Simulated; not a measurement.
According to DFT-r²SCAN+D4 with PAW potentials, ZrSe2 in the CdI2 type structure (P-3m1) relaxes to a = 3.797 Å, c = 6.262 Å. Zr has 6 nearest neighbours from 2.69 Å (octahedral); Se has 3 nearest neighbours from 2.69 Å (trigonal pyramidal). Against the elements it lies at -1.58 eV/atom, with no fitted shifts.

It is gapped at this level: 0.70 eV (indirect). The valence maximum lies on the K–Γ line, 88 % of the way from K and the conduction minimum at L (3 equivalent valleys). The screened hybrid HSE06 puts the gap at 1.05 eV. Gap from r²SCAN+D4 with spin–orbit coupling: 0.56 eV. Electrons at the band edge weigh 0.25, 0.75, 2.6 mₑ (principal values).

The bulk modulus is 22.8 GPa. The relaxed-ion elastic constants in GPa are C11 = 116, C12 = 23.4, C13 = 6.7, C14 = -2.4, C33 = 29.8, C44 = 8.8. The elastic constants imply a Debye temperature near 223 K. Perturbation theory gives ε∞ = 12.4 (xx = yy), 6.07 (zz). Letting the ions move raises it to ε0 = 56.7 (xx = yy), 6.66 (zz). Born charges are Zr +5.37, Se -2.68 e. The phonon dispersion is stable (no imaginary branch). Without the LO–TO term the highest mode at Γ lies at 251 cm⁻¹. Bader charges are Zr +2.04, Se -1.02 e.

Measured, for comparison: gap (eV) 1.18 [fundamental, indirect; temperature not stated; sources disagree; as given in Miłosz Rybak, Tomasz Woźniak, Magdalena Birowska et al., Nanomaterials (2022), arXiv:2210.12074] against 0.70 (0.56 with spin–orbit coupling); HSE06 1.05; a (Å) 3.770 [temperature not stated; as given in Torbjörn Björkman, The Journal of Chemical Physics (2014), arXiv:1406.2436] against 3.797; c (Å) 6.122 [temperature not stated; as given in Torbjörn Björkman, The Journal of Chemical Physics (2014), arXiv:1406.2436] against 6.262. The calculation is for a static lattice.

The r²SCAN+D4 relaxation kept the symmetry of its start. The run is not spin-polarised. The references are the lowest solids computed at this level, not always the standard phases. Spin–orbit coupling is left out wherever it is not named.

Potentials: the later of the program's two PAW sets.
